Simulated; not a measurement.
# CH4B+ (singlet): one geometry, many settings

Aim: run CH4B+ (singlet) at one geometry under a spread of methods and options, and see what each costs and gives.

Computed with an electronic-structure code, Gaussian basis. Level: the settings change from run to run.

19 further runs of the same task are left out: 10 that didn't finish, 9 set aside as unsound or not needed. Runs told in other sessions of the task aren't counted.

**1. What is computed**

The geometry is a PBE0/def2-TZVP stationary point (not a proven minimum) of the parent state, kept for this charge and spin.

6 atoms, charge 1, spin multiplicity 1.

Atoms are counted from 1 here; the program's logs count them from 0.

Bond lengths: B1–C2 1.523 Å, B1–H3 1.197 Å, B1–H4 1.197 Å, C2–H5 1.087 Å, C2–H6 1.087 Å. Angles: C2–B1–H3 120.3°, C2–B1–H4 120.3°, H3–B1–H4 119.4°, B1–C2–H5 123.1°, B1–C2–H6 123.1°, H5–C2–H6 113.9°.

Geometry (Å):

```xyz
6
CH4B
B     0.0000    0.0000    0.7949
C     0.0000    0.0000   -0.7284
H     0.0720    1.0312    1.3984
H    -0.0720   -1.0312    1.3984
H    -0.0818    0.9074   -1.3217
H     0.0818   -0.9074   -1.3217
```

**2. CCSD(T)/def2-mTZVP**

File in.yaml:

```yaml
crystal:
  periodic: [false, false, false]
  atoms:
    - {symbol: B, position_ang: [0.000000, 0.000000, 0.794931]}
    - {symbol: C, position_ang: [0.000000, 0.000000, -0.728406]}
    - {symbol: H, position_ang: [0.072011, 1.031163, 1.398445]}
    - {symbol: H, position_ang: [-0.072010, -1.031163, 1.398445]}
    - {symbol: H, position_ang: [-0.081830, 0.907428, -1.321721]}
    - {symbol: H, position_ang: [0.081830, -0.907428, -1.321721]}
basis:
  gaussian: {orbitals: def2-mTZVP}
total_charge: 1
magnetization: {spin_polarized: false}
hamiltonian: {xc: {name: PBE0}}
correlation: {method: ccsd_t, electrons: outside_noble_gas}
output: {forces: true}
```

Launch:

```console
> dft run in.yaml --threads 1 --pin off --events-out ev --progress --plain --max-ram 2393MiB
```

What it wrote (excerpt; [...] marks lines left out):

```text
Functional definition: PBE0
  name "PBE0"
  cite "Adamo & Barone, J. Chem. Phys. 110, 6158 (1999) doi:10.1063/1.478522"
  cite "Perdew, Burke & Ernzerhof, Phys. Rev. Lett. 77, 3865 (1996) doi:10.1103/PhysRevLett.77.3865"
  parent pbe
[...]
498 factors; integrals over basis functions are off by at most 1.1e-3 eV
[...]
mean field -1763.66974373 eV, -64.8136676238 hartree, gradient 3.4e-7 eV, S^2 0.000000; 0 other end points of the search recorded, 0 dependent functions left out
2 core orbitals not correlated: weight in the atoms' cores, before any rotation towards them, 1.000 or more for the frozen orbitals, at most 0.000 for the correlated occupied ones
reference -1754.46227242 eV, -64.4752992942 hartree; 5, 5 occupied and 43, 43 virtual orbitals, 498 factors
second order -4.68343511 eV of doubles, -0.19792794 eV of singles
cycle   1  -5.38067363 eV  change   -5.0e-1 eV  update   5.7e-2
[...]
cycle  14  -5.63702558 eV  change   -2.0e-7 eV  update   1.3e-6
perturbative correction -0.12529936 eV, -0.0046046664 hartree
[...]
Total energy: -1760.22459735 eV, -64.6870608296 hartree
Atom 0 at     0.000000     0.000000     0.794931 Å, force    -0.000000    -0.000000     4.216681 eV/Å
Atom 1 at     0.000000     0.000000    -0.728406 Å, force     0.000000     0.000000    -3.121484 eV/Å
Atom 2 at     0.072011     1.031163     1.398445 Å, force     0.380201    -0.265226    -0.360431 eV/Å
Atom 3 at    -0.072010    -1.031163     1.398445 Å, force    -0.380201     0.265226    -0.360431 eV/Å
Atom 4 at    -0.081830     0.907428    -1.321721 Å, force    -0.468022     0.165561    -0.187167 eV/Å
Atom 5 at     0.081830    -0.907428    -1.321721 Å, force     0.468022    -0.165561    -0.187167 eV/Å
Dipole moment:    -0.000000     0.000000    -0.508157 e Å
```

Wall time 2.6 s (1 thread of Intel Xeon at 2.80GHz, shared host).

From the report: correlation -5.7623 eV; T1 0.028; largest double amplitude 0.05. The orbitals are Kohn-Sham ones, so correlation energy and T1 don't compare with those on Hartree-Fock orbitals.

**3. CASSCF(4,6)/STO-3G**

Edit in.yaml of step 2 so:

```diff
@@ -10,7 +10,5 @@
 basis:
-  gaussian: {orbitals: def2-mTZVP}
+  gaussian: {orbitals: STO-3G, fitting: {mean_field: def2-universal-jkfit}}
 total_charge: 1
-magnetization: {spin_polarized: false}
-hamiltonian: {xc: {name: PBE0}}
-correlation: {method: ccsd_t, electrons: outside_noble_gas}
-output: {forces: true}
+hamiltonian: {pseudopotentials: {relativity: none}}
+correlation: {active_space: {window: {electrons: 4, orbitals: 6}}}
```

Launched as before.

What it wrote:

```text
Functional definition: HF
  name "HF"
  cite "Fock, Z. Phys. 61, 126 (1930) doi:10.1007/BF01340294"
  parent pbe
  exchange = exact_x
  correlation = 0
222 factors; integrals over basis functions are off by at most 3.8e-3 eV
mean field evaluation 1: about -1733.1654 eV, gradient 1.4e1 eV
mean field evaluation 2: about -1733.9410 eV, gradient 3.0e0 eV
mean field evaluation 4: about -1733.9815 eV, gradient 7.4e-2 eV
mean field -1733.98164235 eV, -63.7226500213 hartree, gradient 1.3e-6 eV, S^2 0.000000; 0 other end points of the search recorded, 0 dependent functions left out
reference -1733.98164235 eV, -63.7226500213 hartree; 7, 7 occupied and 7, 7 virtual orbitals, 222 factors
state -1734.94371476 eV, -63.7580055304 hartree
the orbitals are reached from a further start. From the first start the search ends at -1734.86020877 eV, -63.7549367418 hartree
Total energy: -1734.94371476 eV, -63.7580055304 hartree
```

Wall time 1.1 s (1 thread of Intel Xeon at 2.80GHz, shared host).

From the report: 225 determinants; active occupations 1.98, 1.98, 0.02, 0.02, 0.01, 0.00.

**4. CCSD(T) on RHF/cc-pVDZ**

Edit in.yaml of step 3 so:

```diff
@@ -10,5 +10,5 @@
 basis:
-  gaussian: {orbitals: STO-3G, fitting: {mean_field: def2-universal-jkfit}}
+  gaussian: {orbitals: cc-pVDZ}
 total_charge: 1
-hamiltonian: {pseudopotentials: {relativity: none}}
-correlation: {active_space: {window: {electrons: 4, orbitals: 6}}}
+magnetization: {spin_polarized: false}
+correlation: {method: ccsd_t, electrons: all}
```

Same command.

What it wrote (excerpt; [...] marks lines left out):

```text
Functional definition: HF
  name "HF"
  cite "Fock, Z. Phys. 61, 126 (1930) doi:10.1007/BF01340294"
  parent pbe
[...]
436 factors; integrals over basis functions are off by at most 9.6e-4 eV
[...]
mean field -1754.54459296 eV, -64.4783245184 hartree, gradient 2.8e-6 eV, S^2 0.000000; 0 other end points of the search recorded, 0 dependent functions left out
reference -1754.54459296 eV, -64.4783245184 hartree; 7, 7 occupied and 41, 41 virtual orbitals, 436 factors
second order -4.85123893 eV of doubles, -0.00000000 eV of singles
cycle   1  -5.64325420 eV  change   -7.9e-1 eV  update   5.6e-2
[...]
cycle  11  -5.91919724 eV  change   -7.0e-6 eV  update   1.7e-5
perturbative correction -0.10509265 eV, -0.0038620837 hartree
Total energy: -1760.56888286 eV, -64.6997130887 hartree
```

Run time: 0.6 s. Hardware: 1 thread of Intel Xeon at 2.80GHz, shared host.

From the report: correlation -6.0243 eV; T1 0.013; largest double amplitude 0.05.

**5. CCSD on UHF/cc-pVDZ**

Edit in.yaml of step 4 so:

```diff
@@ -12,3 +12,5 @@
 total_charge: 1
-magnetization: {spin_polarized: false}
-correlation: {method: ccsd_t, electrons: all}
+magnetization: {spin_polarized: true, initial_magnetization: 0}
+hamiltonian: {pseudopotentials: {relativity: scalar}}
+correlation: {method: ccsd, electrons: outside_noble_gas}
+output: {forces: true}
```

The command is unchanged.

What it wrote (excerpt; [...] marks lines left out):

```text
Functional definition: HF
  name "HF"
  cite "Fock, Z. Phys. 61, 126 (1930) doi:10.1007/BF01340294"
  parent pbe
[...]
436 factors; integrals over basis functions are off by at most 9.6e-4 eV
[...]
mean field -1755.10428137 eV, -64.4988926880 hartree, gradient 2.5e-6 eV, S^2 0.000000; 6 other end points of the search recorded, 0 dependent functions left out
determinant -1755.10428137 eV, -64.4988926880 hartree, with singles and doubles -1760.91646434 eV, -64.7124864725 hartree
determinant -1753.07778475 eV, -64.4244203108 hartree, with singles and doubles -1758.99729679 eV, -64.6419583658 hartree
determinant -1752.11129154 eV, -64.3889023406 hartree, with singles and doubles -1758.08539842 eV, -64.6084467188 hartree
2 core orbitals not correlated: weight in the atoms' cores, before any rotation towards them, 1.000 or more for the frozen orbitals, at most 0.000 for the correlated occupied ones
reference -1755.10428137 eV, -64.4988926880 hartree; 5, 5 occupied and 41, 41 virtual orbitals, 436 factors
second order -4.73780190 eV of doubles, -0.00000000 eV of singles
cycle   1  -5.81207006 eV  change    1.1e-4 eV  update   2.0e-3
[...]
cycle  11  -5.81315614 eV  change   -6.2e-7 eV  update   3.7e-7
[...]
Total energy: -1760.91743751 eV, -64.7125222359 hartree
Relativity: scalar
Atom 0 at     0.000000     0.000000     0.794931 Å, force    -0.000000     0.000000     4.473000 eV/Å
Atom 1 at     0.000000     0.000000    -0.728406 Å, force     0.000000     0.000000    -3.250742 eV/Å
Atom 2 at     0.072011     1.031163     1.398445 Å, force     0.353757     0.097832    -0.207200 eV/Å
Atom 3 at    -0.072010    -1.031163     1.398445 Å, force    -0.353757    -0.097832    -0.207200 eV/Å
Atom 4 at    -0.081830     0.907428    -1.321721 Å, force    -0.443739     0.548991    -0.403929 eV/Å
Atom 5 at     0.081830    -0.907428    -1.321721 Å, force     0.443739    -0.548991    -0.403929 eV/Å
Dipole moment:    -0.000000    -0.000000    -0.519532 e Å
```

Run time: 4.1 s. Hardware: 1 thread of Intel Xeon at 2.80GHz, shared host.

From the report: ⟨S²⟩ of the determinant 0.000 (pure singlet: 0.00); correlation -5.8132 eV; T1 0.016; largest double amplitude 0.05.

**6. NEVPT4(SD)(4,4)/STO-3G**

Edit in.yaml of step 5 so:

```diff
@@ -10,7 +10,4 @@
 basis:
-  gaussian: {orbitals: cc-pVDZ}
+  gaussian: {orbitals: STO-3G}
 total_charge: 1
-magnetization: {spin_polarized: true, initial_magnetization: 0}
-hamiltonian: {pseudopotentials: {relativity: scalar}}
-correlation: {method: ccsd, electrons: outside_noble_gas}
-output: {forces: true}
+correlation: {method: fic_nevpt4_sd, electrons: outside_noble_gas, active_space: {window: {electrons: 4, orbitals: 4}}}
```

Same command.

What it wrote:

```text
Functional definition: HF
  name "HF"
  cite "Fock, Z. Phys. 61, 126 (1930) doi:10.1007/BF01340294"
  parent pbe
  exchange = exact_x
  correlation = 0
179 factors; integrals over basis functions are off by at most 9.2e-5 eV
mean field evaluation 1: about -1733.1437 eV, gradient 1.4e1 eV
mean field evaluation 2: about -1733.1614 eV, gradient 1.4e1 eV
mean field evaluation 4: about -1733.9725 eV, gradient 6.1e-1 eV
mean field evaluation 8: about -1733.9742 eV, gradient 2.8e-6 eV
mean field -1733.97421639 eV, -63.7223771224 hartree, gradient 2.7e-6 eV, S^2 0.000000; 0 other end points of the search recorded, 0 dependent functions left out
reference -1733.97421639 eV, -63.7223771224 hartree; 7, 7 occupied and 7, 7 virtual orbitals, 179 factors
state -1734.82505306 eV, -63.7536447932 hartree
state -1734.82505306 eV, -63.7536447932 hartree; corrected -1736.55701973 eV, -63.8172933945 hartree
Total energy: -1736.55701973 eV, -63.8172933945 hartree
```

Wall time 0.45 s (1 thread of Intel Xeon at 2.80GHz, shared host).

From the report: 20 determinants; active occupations 1.98, 1.98, 0.02, 0.02.

**7. CISD/cc-pVDZ**

Edit in.yaml of step 6 so:

```diff
@@ -10,4 +10,5 @@
 basis:
-  gaussian: {orbitals: STO-3G}
+  gaussian: {orbitals: cc-pVDZ, point_charges: [{charge: 0.50, position_ang: [3.918, 0.830, -0.042]}]}
 total_charge: 1
-correlation: {method: fic_nevpt4_sd, electrons: outside_noble_gas, active_space: {window: {electrons: 4, orbitals: 4}}}
+correlation: {active_space: {ras: {orbitals: [5, 0, 41], electrons: 10, max_holes: 2, max_particles: 2}, fixed_orbitals: true}}
+output: {forces: true}
```

Same command.

What it wrote (excerpt; [...] marks lines left out):

```text
Functional definition: HF
  name "HF"
  cite "Fock, Z. Phys. 61, 126 (1930) doi:10.1007/BF01340294"
  parent pbe
[...]
436 factors; integrals over basis functions are off by at most 9.6e-4 eV
[...]
mean field -1752.77145371 eV, -64.4131628526 hartree, gradient 2.0e-6 eV, S^2 0.000000; 0 other end points of the search recorded, 0 dependent functions left out
reference -1752.77145371 eV, -64.4131628526 hartree; 7, 7 occupied and 41, 41 virtual orbitals, 436 factors
state -1758.22998037 eV, -64.6137600073 hartree
[...]
Total energy: -1758.22998037 eV, -64.6137600073 hartree
Atom 0 at     0.000000     0.000000     0.794931 Å, force    -0.234984    -0.072248     4.609116 eV/Å
Atom 1 at     0.000000     0.000000    -0.728406 Å, force    -0.239736    -0.043445    -3.414952 eV/Å
Atom 2 at     0.072011     1.031163     1.398445 Å, force     0.411085     0.057745    -0.244082 eV/Å
Atom 3 at    -0.072010    -1.031163     1.398445 Å, force    -0.299670    -0.016457    -0.260480 eV/Å
Atom 4 at    -0.081830     0.907428    -1.321721 Å, force    -0.449285     0.473818    -0.369033 eV/Å
Atom 5 at     0.081830    -0.907428    -1.321721 Å, force     0.396883    -0.497484    -0.370173 eV/Å
Dipole moment:    -0.048221    -0.013663    -0.522191 e Å
```

Run time: 2.8 s. Hardware: 1 thread of Intel Xeon at 2.80GHz, shared host; peak memory 0.27 GiB.

From the report: 58,836 determinants.

**8. CCSD(T)/6-31G**

Edit in.yaml of step 7 so:

```diff
@@ -10,5 +10,6 @@
 basis:
-  gaussian: {orbitals: cc-pVDZ, point_charges: [{charge: 0.50, position_ang: [3.918, 0.830, -0.042]}]}
+  gaussian: {orbitals: 6-31G}
 total_charge: 1
-correlation: {active_space: {ras: {orbitals: [5, 0, 41], electrons: 10, max_holes: 2, max_particles: 2}, fixed_orbitals: true}}
-output: {forces: true}
+magnetization: {spin_polarized: false}
+hamiltonian: {xc: {name: PBE0}}
+correlation: {method: ccsd_t, electrons: valence}
```

Launched as before.

What it wrote (excerpt; [...] marks lines left out):

```text
Functional definition: PBE0
  name "PBE0"
  cite "Adamo & Barone, J. Chem. Phys. 110, 6158 (1999) doi:10.1063/1.478522"
  cite "Perdew, Burke & Ernzerhof, Phys. Rev. Lett. 77, 3865 (1996) doi:10.1103/PhysRevLett.77.3865"
  parent pbe
[...]
381 factors; integrals over basis functions are off by at most 2.6e-4 eV
[...]
mean field -1762.92096993 eV, -64.7861506943 hartree, gradient 5.0e-6 eV, S^2 0.000000; 0 other end points of the search recorded, 0 dependent functions left out
2 core orbitals not correlated: weight in the atoms' cores, before any rotation towards them, 1.000 or more for the frozen orbitals, at most 0.000 for the correlated occupied ones
reference -1753.47555646 eV, -64.4390381514 hartree; 5, 5 occupied and 19, 19 virtual orbitals, 381 factors
second order -3.04186135 eV of doubles, -0.13206715 eV of singles
cycle   1  -3.65960977 eV  change   -4.9e-1 eV  update   5.3e-2
[...]
cycle  12  -3.89308647 eV  change   -1.4e-6 eV  update   5.5e-6
perturbative correction -0.06051718 eV, -0.0022239655 hartree
Total energy: -1757.42916012 eV, -64.5843304060 hartree
```

It took 0.63 s on 1 thread of Intel Xeon at 2.80GHz, shared host.

From the report: correlation -3.9536 eV; T1 0.029; largest double amplitude 0.06. The orbitals are Kohn-Sham ones, so correlation energy and T1 don't compare with those on Hartree-Fock orbitals.

**9. MP2 on UHF/def2-SVP**

Edit in.yaml of step 8 so:

```diff
@@ -10,6 +10,5 @@
 basis:
-  gaussian: {orbitals: 6-31G}
+  gaussian: {orbitals: def2-SVP}
 total_charge: 1
-magnetization: {spin_polarized: false}
-hamiltonian: {xc: {name: PBE0}}
-correlation: {method: ccsd_t, electrons: valence}
+magnetization: {spin_polarized: true, initial_magnetization: 0}
+correlation: {method: mp2, electrons: outside_noble_gas}
```

Same command.

What it wrote:

```text
Functional definition: HF
  name "HF"
  cite "Fock, Z. Phys. 61, 126 (1930) doi:10.1007/BF01340294"
  parent pbe
  exchange = exact_x
  correlation = 0
500 factors; integrals over basis functions are off by at most 1.2e-3 eV
mean field evaluation 1: about -1752.1081 eV, gradient 1.1e1 eV
mean field evaluation 2: about -1752.1072 eV, gradient 1.1e1 eV
mean field evaluation 4: about -1753.0197 eV, gradient 8.1e-1 eV
mean field evaluation 8: about -1753.0493 eV, gradient 4.7e-3 eV
mean field evaluation 16: about -1751.6211 eV, gradient 5.8e0 eV
mean field -1753.04934423 eV, -64.4233751410 hartree, gradient 3.1e-6 eV, S^2 0.000000; 3 other end points of the search recorded, 0 dependent functions left out
2 core orbitals not correlated: weight in the atoms' cores, before any rotation towards them, 1.000 or more for the frozen orbitals, at most 0.000 for the correlated occupied ones
reference -1753.04934423 eV, -64.4233751410 hartree; 5, 5 occupied and 41, 41 virtual orbitals, 500 factors
second order -4.79430532 eV of doubles, -0.00000000 eV of singles
Total energy: -1757.84364955 eV, -64.5995626119 hartree
```

It took 0.39 s on 1 thread of Intel Xeon at 2.80GHz, shared host.

From the report: ⟨S²⟩ of the determinant 0.000 (pure singlet: 0.00).

**10. CCSD(T) on RHF/cc-pVDZ**

Edit in.yaml of step 9 so:

```diff
@@ -10,5 +10,5 @@
 basis:
-  gaussian: {orbitals: def2-SVP}
+  gaussian: {orbitals: cc-pVDZ}
 total_charge: 1
-magnetization: {spin_polarized: true, initial_magnetization: 0}
-correlation: {method: mp2, electrons: outside_noble_gas}
+magnetization: {spin_polarized: false}
+correlation: {method: ccsd_t, electrons: valence}
```

Launched as before.

What it wrote (excerpt; [...] marks lines left out):

```text
Functional definition: HF
  name "HF"
  cite "Fock, Z. Phys. 61, 126 (1930) doi:10.1007/BF01340294"
  parent pbe
[...]
436 factors; integrals over basis functions are off by at most 9.6e-4 eV
[...]
mean field -1754.54459296 eV, -64.4783245184 hartree, gradient 2.8e-6 eV, S^2 0.000000; 0 other end points of the search recorded, 0 dependent functions left out
2 core orbitals not correlated: weight in the atoms' cores, before any rotation towards them, 1.000 or more for the frozen orbitals, at most 0.000 for the correlated occupied ones
reference -1754.54459296 eV, -64.4783245184 hartree; 5, 5 occupied and 41, 41 virtual orbitals, 436 factors
second order -4.73744307 eV of doubles, -0.00000000 eV of singles
cycle   1  -5.53474050 eV  change   -8.0e-1 eV  update   5.6e-2
[...]
cycle  12  -5.81275849 eV  change    3.3e-6 eV  update   5.8e-6
perturbative correction -0.10282437 eV, -0.0037787258 hartree
Total energy: -1760.46017582 eV, -64.6957181787 hartree
```

It took 0.54 s on 1 thread of Intel Xeon at 2.80GHz, shared host.

From the report: correlation -5.9156 eV; T1 0.016; largest double amplitude 0.05.

**11. The runs in one table**

Where basis and cores are those of an earlier RCCSDT(Q)/cc-pVDZ run (-1760.4838 eV), and the records show the same count of frozen orbitals and kind of state, the miss against it is given; a blank cell means that this couldn't be shown.

```
                                level         correlated  functions  energy (eV)  from RCCSDT(Q) (meV)    time
CCSD(T)/def2-mTZVP (on PBE0 orbitals)  outside noble gas         50   -1760.2246                         2.6 s
                   CASSCF(4,6)/STO-3G                            14   -1734.9437                         1.1 s
               CCSD(T) on RHF/cc-pVDZ                all         48   -1760.5689                         0.6 s
 CCSD on UHF/cc-pVDZ (relativity set)  outside noble gas         48   -1760.9174                         4.1 s
               NEVPT4(SD)(4,4)/STO-3G  outside noble gas         14   -1736.5570                        0.45 s
 CISD/cc-pVDZ (beside a point charge)  outside noble gas         48   -1758.2300                         2.8 s
     CCSD(T)/6-31G (on PBE0 orbitals)            valence         26   -1757.4292                        0.63 s
                  MP2 on UHF/def2-SVP  outside noble gas         48   -1757.8436                        0.39 s
               CCSD(T) on RHF/cc-pVDZ            valence         48   -1760.4602                  23.6  0.54 s
```

**12. Summary of results**

```
quantity                                        value
    runs                                            9
quickest                  MP2 on UHF/def2-SVP, 0.39 s
 slowest  CCSD on UHF/cc-pVDZ (relativity set), 4.1 s
```

**Reading.** Total energies in different bases, with other cores or another treatment of relativity can't be set against each other. CCSD on UHF/cc-pVDZ (relativity set) took 11 times as long as MP2 on UHF/def2-SVP; the jobs differ in more than the method.
